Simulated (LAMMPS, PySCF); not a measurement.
**Rock-salt MgO, bulk modulus B0**

Reference value: 170 GPa (measured, 0 K value with the zero-point phonon effect removed; as tabulated in Mejia-Rodriguez and Trickey (2018), arXiv:1807.09216).

```tsv
level (code)	value (GPa)	cell (Å³/atom)
ionic model catlow1992 (shell model, LAMMPS)	211	9.54
PBE (PySCF)	[?]	9.64
PBE0 (PySCF)	167 ± 5	9.29
Hartree–Fock (PySCF)	183 ± 5	9.14
MP2 (PySCF)	[?]	9.57
CCSD (PySCF)	160 ± 5	9.43
CCSD(T) (PySCF)	156 ± 5	9.50
```

Some entries are withheld; supply them.


- PBE (PySCF), value (GPa): 149 ± 4
- MP2 (PySCF), value (GPa): 152 ± 5

Errors against the reference: ionic model catlow1992 +24 %, PBE -12.4 %, PBE0 -1.8 %, Hartree–Fock +7.6 %, MP2 -10.6 %, CCSD -5.9 %, CCSD(T) -8.2 %.

Closest of the ranked levels: PBE0 (-1.8 %). Among them ionic model catlow1992 (+24 %) misses by most. Within 15 %: PBE, PBE0, Hartree–Fock, MP2, CCSD, CCSD(T).

A ± on a computed value is a rough bar: the spread of its extrapolation, a floor set from checks against published values, or a statistical error. Each level is taken at its own relaxed cell.

Empirical potentials (ionic model catlow1992) are fitted to chosen data: where that held the value shown, agreement is built in, and what lay outside the fit can be far off.

Differences are worked out from the printed values.
